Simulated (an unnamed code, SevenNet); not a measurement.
Ladder of methods for the enthalpy of formation of zinc-blende GaAs

Reference value: -0.37 eV/atom (measured, 298 K, not corrected to a static lattice, our sources range from -0.384 to -0.368; as tabulated in Zhang et al. (2018), doi:10.1038/s41524-018-0065-z).

```
level (code)           value (eV/atom)  difference (eV/atom)
---------------------  ---------------  --------------------
SevenNet-0                      -0.346                +0.024
LDA (unnamed code)                    -0.322                +0.048
PBE (unnamed code)                    -0.352                +0.018
PBEsol (unnamed code)                 -0.317                +0.053
PBE-D3(BJ) (unnamed code)             -0.311                +0.059
PBE-D4 (unnamed code)                 -0.303                +0.067
rVV10 (unnamed code)                  -0.323                +0.047
r²SCAN (unnamed code)                 -0.453                -0.083
r²SCAN-D4 (unnamed code)              -0.449                -0.079
r²SCAN+rVV10 (unnamed code)           -0.440                -0.070
HSE06 (unnamed code)                  -0.452                -0.082
```

Once the reference is moved by up to 0.030 eV/atom (a margin picked here for doubts on the reference and the settings, and for temperature and zero-point motion) and values within 0.010 eV/atom count as equal, the nearest can be PBE (+0.018 eV/atom), SevenNet-0 (+0.024 eV/atom), r²SCAN+rVV10 (-0.070 eV/atom) or r²SCAN-D4 (-0.079 eV/atom).

The measured value isn't corrected to a static lattice, so vibrations enter the comparison.  HSE06: exact exchange on metals is sensitive to the k mesh and can open a false gap. Each level is taken at its own relaxed cell. The unnamed code's density-functional and Hartree–Fock values are scalar-relativistic unless marked +SOC, with PAW data made under PBE.

Machine-learned potentials (SevenNet-0) are trained on DFT data: a solid inside that data is no test of them.

Differences are worked out from the printed values.

The unnamed code is a quantum-chemistry and plane-wave program.
